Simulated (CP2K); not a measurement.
# C2H2 (acetylene): HF/STO-3G

Aim: the vertical ionisation energy of C2H2 (acetylene) at HF/STO-3G, from 2 runs. 

Program for the calculation: CP2K 2026.2.

**Measured values to compare with.**

From NIST CCCBDB, for the gas: vertical ionisation energy 11.49 eV.

The results are compared with them further down.

## Step 1: The structure to begin with

C2H2 has 4 atoms, charge 0, and is taken as a singlet. As SMILES, `C#C`. Geometry: relaxed at PBE0-D4/def2-TZVP.

Bond lengths: C1–C2 1.197 Å, C1–H3 1.065 Å, C2–H4 1.065 Å. Angles: C1–C2–H4 180.0°, C2–C1–H3 180.0°.

## Step 2: The energy at HF/STO-3G

Contents of qs.inp:

```
&GLOBAL
  PROJECT_NAME qs
  RUN_TYPE ENERGY
  PRINT_LEVEL MEDIUM
&END GLOBAL

&FORCE_EVAL
  METHOD Quickstep
  &DFT
    BASIS_SET_FILE_NAME ./sto_3g.basis
    POTENTIAL_FILE_NAME POTENTIAL
    &QS
      METHOD GAPW
      EPS_DEFAULT 1.0E-10
    &END QS
    &MGRID
      CUTOFF 280
      REL_CUTOFF 50
      NGRIDS 4
    &END MGRID
    &POISSON
      PERIODIC NONE
      POISSON_SOLVER WAVELET
    &END POISSON
    &SCF
      SCF_GUESS ATOMIC
      EPS_SCF 1.0E-07
      MAX_SCF 150
      ADDED_MOS 5
      &DIAGONALIZATION
        ALGORITHM STANDARD
      &END DIAGONALIZATION
      &MIXING
        METHOD DIRECT_P_MIXING
        ALPHA 0.4
      &END MIXING
    &END SCF
    &XC
      &XC_FUNCTIONAL NONE
      &END XC_FUNCTIONAL
      &HF
        FRACTION 1
        &SCREENING
          EPS_SCHWARZ 1.0E-10
        &END SCREENING
        &MEMORY
          MAX_MEMORY 1050
        &END MEMORY
      &END HF
    &END XC
    &PRINT
      &MOMENTS
        PERIODIC F
        REFERENCE COM
        MAX_MOMENT 1
      &END MOMENTS
      &MO ON
        ENERGIES T
        OCCUPATION_NUMBERS T
        NDIGITS 6
        &EACH
          QS_SCF 0
        &END EACH
        ADD_LAST NUMERIC
      &END MO
      &LOWDIN ON
      &END LOWDIN
      &HIRSHFELD OFF
      &END HIRSHFELD
    &END PRINT
  &END DFT
  &SUBSYS
    &CELL
      ABC 13 13 13
      PERIODIC NONE
    &END CELL
    &COORD
      UNIT bohr
      C      0.2938524    -1.0244205     0.3787011
      C     -0.2938524     1.0244205    -0.3787011
      H      0.8167396    -2.8468724     1.0523885
      H     -0.8167396     2.8468724    -1.0523885
    &END COORD
    &TOPOLOGY
      &CENTER_COORDINATES
      &END CENTER_COORDINATES
    &END TOPOLOGY
    &KIND C
      BASIS_SET STO-3G
      POTENTIAL ALL
      LEBEDEV_GRID 194
      RADIAL_GRID 100
    &END KIND
    &KIND H
      BASIS_SET STO-3G
      POTENTIAL ALL
      LEBEDEV_GRID 194
      RADIAL_GRID 100
    &END KIND
  &END SUBSYS
&END FORCE_EVAL
```

Command:

```
$ OMP_NUM_THREADS=1 cp2k.psmp -i qs.inp > qs.out 2>&1
```

Log:

```text
CP2K| version string:                                       CP2K version 2026.2
[...]
 GLOBAL| Method name                                                        CP2K
[...]
 GLOBAL| Run type                                                         ENERGY
[...]
 DFT| Spin restricted Kohn-Sham (RKS) calculation                            RKS
 DFT| Multiplicity                                                             1
[...]
 DFT| Charge                                                                   0
[...]
 QS| Method:                                                                GAPW
[...]
 QS| Density cutoff [a.u.]:                                                140.0
[...]
 QS| Relative density cutoff [a.u.]:                                        25.0
[...]
                             - Atoms:                                          4
[...]
                             - Spherical basis functions:                     12
[...]
 Number of electrons:                                                         14
[...]
     1 P_Mix/Diag. 0.40E+00    1.6     1.21143241       -75.7512146436 -7.58E+01
[...]
    13 DIIS/Diag.  0.62E-07    1.2     0.00000003       -75.8548546790 -3.98E-13
  *** SCF run converged in    13 steps ***
[...]
  Overlap energy of the core charge distribution:               0.00007548765071
  Self energy of the core charge distribution:                -61.04644115584121
  Core Hamiltonian energy:                                    -12.77469465342564
  Hartree energy:                                              25.61826995142918
  Exchange-correlation energy:                                  0.00000000000000
  Hartree-Fock Exchange energy:                               -11.04709725792586
[...]
                     Mulliken Population Analysis
 #  Atom  Element  Kind  Atomic population                           Net charge
       1     C        1          6.108487                             -0.108487
       2     C        1          6.108487                             -0.108487
       3     H        2          0.891513                              0.108487
       4     H        2          0.891513                              0.108487
 # Total charge                             14.000000                 -0.000000
[...]
  Dipole moment [Debye]
    X=  0.1481500E-13 Y= -0.2821905E-13 Z=  0.1890676E-13  Total=      0.0000000
 ENERGY| Total FORCE_EVAL ( QS ) energy [hartree]            -75.854854678986129
[...]
```

It took 17 s on 1 thread of Arm Neoverse V1, shared host; peak memory 0.85 GiB.

## Step 3: The doublet cation

Contents of molecule.xyz:

```xyz
4

C      0.155500    -0.542100     0.200400
C     -0.155500     0.542100    -0.200400
H      0.432200    -1.506500     0.556900
H     -0.432200     1.506500    -0.556900
```

Contents of calc.inp:

```
&GLOBAL
 PROJECT calc
 RUN_TYPE ENERGY
 PRINT_LEVEL MEDIUM
&END GLOBAL

&FORCE_EVAL
 METHOD Quickstep
 &DFT
  BASIS_SET_FILE_NAME ./sto_3g.basis
  POTENTIAL_FILE_NAME POTENTIAL
  CHARGE 1
  MULTIPLICITY 2
  UKS T
  ! Quickstep
  &QS
   METHOD GAPW
   EPS_DEFAULT 1.0E-10
  &END QS
  &MGRID
   CUTOFF 280
   REL_CUTOFF 50
   NGRIDS 4
  &END MGRID
  &POISSON
   PERIODIC NONE
   POISSON_SOLVER WAVELET
  &END POISSON
  &SCF
   SCF_GUESS ATOMIC
   EPS_SCF 1.0E-06
   MAX_SCF 40
   &OT
    MINIMIZER CG
    PRECONDITIONER FULL_ALL
   &END OT
   &OUTER_SCF
    EPS_SCF 1.0E-06
    MAX_SCF 8
   &END OUTER_SCF
  &END SCF
  ! exchange and correlation
  &XC
   &XC_FUNCTIONAL NONE
   &END XC_FUNCTIONAL
   &HF
    FRACTION 1
    &SCREENING
     EPS_SCHWARZ 1.0E-10
    &END SCREENING
    &MEMORY
     MAX_MEMORY 1050
    &END MEMORY
   &END HF
  &END XC
  ! extra output
  &PRINT
   &MOMENTS
    PERIODIC F
    REFERENCE COM
    MAX_MOMENT 1
   &END MOMENTS
   &MO_CUBES
    NLUMO 3
    NHOMO -1
    WRITE_CUBE F
   &END MO_CUBES
   &LOWDIN ON
   &END LOWDIN
   &HIRSHFELD OFF
   &END HIRSHFELD
  &END PRINT
 &END DFT
 ! atoms, cell and kinds
 &SUBSYS
  ! vacuum box
  &CELL
   ABC 13 13 13
   PERIODIC NONE
  &END CELL
  &TOPOLOGY
   COORD_FILE_NAME molecule.xyz
   COORD_FILE_FORMAT XYZ
   &CENTER_COORDINATES
   &END CENTER_COORDINATES
  &END TOPOLOGY
  &KIND C
   BASIS_SET STO-3G
   POTENTIAL ALL
   LEBEDEV_GRID 194
   RADIAL_GRID 100
  &END KIND
  &KIND H
   BASIS_SET STO-3G
   POTENTIAL ALL
   LEBEDEV_GRID 194
   RADIAL_GRID 100
  &END KIND
 &END SUBSYS
&END FORCE_EVAL
```

Command:

```
$ OMP_NUM_THREADS=1 cp2k.psmp -i calc.inp > calc.out 2>&1
```

Log:

```text
CP2K| version string:                                       CP2K version 2026.2
[...]
 GLOBAL| Method name                                                        CP2K
[...]
 GLOBAL| Run type                                                         ENERGY
[...]
 DFT| Spin unrestricted (spin-polarized) Kohn-Sham calculation               UKS
 DFT| Multiplicity                                                             2
[...]
 DFT| Charge                                                                   1
[...]
 QS| Method:                                                                GAPW
[...]
 QS| Density cutoff [a.u.]:                                                140.0
[...]
 QS| Relative density cutoff [a.u.]:                                        25.0
[...]
                             - Atoms:                                          4
[...]
                             - Spherical basis functions:                     12
[...]
 Number of electrons:                                                          7
[...]
     1 OT CG       0.15E+00    1.8     0.36451125       -70.0337310173 -7.00E+01
[...]
     5 OT CG       0.14E+01    1.8     0.00000097       -75.5281906430 -1.83E-10
  *** SCF run converged in     5 steps ***
[...]
  Overlap energy of the core charge distribution:               0.00007548758957
  Self energy of the core charge distribution:                -61.04644115584121
  Core Hamiltonian energy:                                    -13.65496427039717
  Hartree energy:                                              26.51189112891475
  Exchange-correlation energy:                                  0.00000000000000
  Hartree-Fock Exchange energy:                               -10.65556404142497
[...]
                     Mulliken Population Analysis
 #  Atom  Element  Kind  Atomic population (alpha,beta) Net charge  Spin moment
       1     C        1         3.163483     2.618055     0.218462     0.545428
       2     C        1         3.163347     2.618187     0.218466     0.545159
       3     H        2         0.336580     0.381885     0.281535    -0.045305
       4     H        2         0.336591     0.381872     0.281537    -0.045282
 # Total charge and spin        7.000000     6.000000     1.000000     1.000000
[...]
  Dipole moment [Debye]
    X= -0.1117450E-04 Y=  0.2972928E-04 Z= -0.7532731E-05  Total=      0.0000326
[...]
 HOMO - LUMO gap [eV] :   12.521936
 ENERGY| Total FORCE_EVAL ( QS ) energy [hartree]            -75.528190642950889
[...]
```

Run time: 2.4 min. Hardware: 1 thread of Arm Neoverse V1, shared host; peak memory 0.91 GiB.

## Step 4: Outcome

At HF/STO-3G:

| quantity | value |
| --- | --- |
| singlet C2H2: total energy | -75.85485 Eh |
| singlet C2H2: dipole moment | 0.00 D |
| singlet C2H2: HOMO energy | -9.55 eV |
| singlet C2H2: LUMO energy | 10.83 eV |
| singlet C2H2: HOMO–LUMO gap | 20.38 eV |
| doublet cation: total energy | -75.52819 Eh |
| doublet cation: HOMO energy (highest over α and β) | -20.76 eV |
| doublet cation: LUMO energy (lowest over α and β) | -8.24 eV |
| doublet cation: ⟨S²⟩ | 0.753 |
| vertical ionisation energy (to the doublet cation) | 8.889 eV |

**Reading.** The vertical ionisation energy comes to 8.89 eV (205 kcal/mol). The negative HOMO energy of the first species, 9.55 eV, lies 0.66 eV above that difference. The measured vertical value is 11.49 eV (NIST CCCBDB): this level is 2.60 eV (23 %) too low. In a minimal basis such a difference can be off by several eV, whatever the method.
